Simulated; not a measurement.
Data sheet: Te2Pt (DFT)

Te2Pt:
```cif
data_PtTe2
_chemical_formula_sum 'Te2 Pt1'
_space_group_name_H-M_alt 'P 1'
_space_group_IT_number 1
_cell_length_a 4.01982
_cell_length_b 4.01982
_cell_length_c 5.09087
_cell_angle_alpha 90.000
_cell_angle_beta 90.000
_cell_angle_gamma 120.000
loop_
_space_group_symop_operation_xyz
  'x, y, z'
loop_
_atom_site_label
_atom_site_type_symbol
_atom_site_fract_x
_atom_site_fract_y
_atom_site_fract_z
_atom_site_occupancy
Te1 Te 0.66667 0.33333 0.73674 1
Te2 Te 0.33333 0.66667 0.26326 1
Pt1 Pt 0.00000 0.00000 0.00000 1
```

Space group P-3m1 (No. 164); conventional cell a = b = 4.020 Å, c = 5.091 Å, α = β = 90.00°, γ = 120.00°.

Method: DFT-LDA with PAW potentials. Geometry: relaxed at this level of theory. Other levels are named where they apply.

Cell and energy:

```
Item                                                            Result
-----------------------------------------------------  ---------------
Volume per atom                                               23.75 Å³
Density                                                    10.50 g/cm³
Formation energy from the elements (no fitted shifts)  -40 kJ/mol-atom
```

Electronic structure:

```
Property                                                                    Result
------------------------------------  --------------------------------------------
Electronic character                                             metallic (no gap)
Density of states at the Fermi level  0.43 states/eV per atom (mean over ±0.08 eV)
```

Mechanics:

```
Property                              Result
----------------------------------  --------
Bulk modulus (Birch–Murnaghan fit)  62.7 GPa
Pressure derivative B′                   9.6
```

Phonons:

```
Property                                       Result
-----------------------------  ----------------------
Highest zone-centre frequency                173 cm⁻¹
Zone-centre stability          no imaginary mode at Γ
```

Measured values beside these (the calculation is for a static lattice, so differences also hold thermal and zero-point effects unless the basis says static lattice):

```tsv
quantity	measured	LDA	basis and source
a (Å)	4.026	4.020	temperature not stated; as given in arXiv:2312.15371
c (Å)	5.221	5.091	temperature not stated; as given in arXiv:2312.15371
```

The cell was relaxed with LDA under the symmetry of its start. The run is not spin-polarised. A crystal of weakly bound layers computed without a dispersion correction: the cell and the soft elastic constants depend strongly on that. As this level gives no gap, phonon frequencies hold no LO–TO term and depend on the k-mesh and smearing (Fermi–Dirac, 0.1 eV here). The references are the lowest solids computed at this level, not always the standard phases. Spin–orbit coupling is left out wherever it is not named.

Potentials: the earlier of the program's two PAW sets. The files were generated under PBE; for other functionals the program regenerates the frozen cores, and for LDA and PBEsol the local potential too.
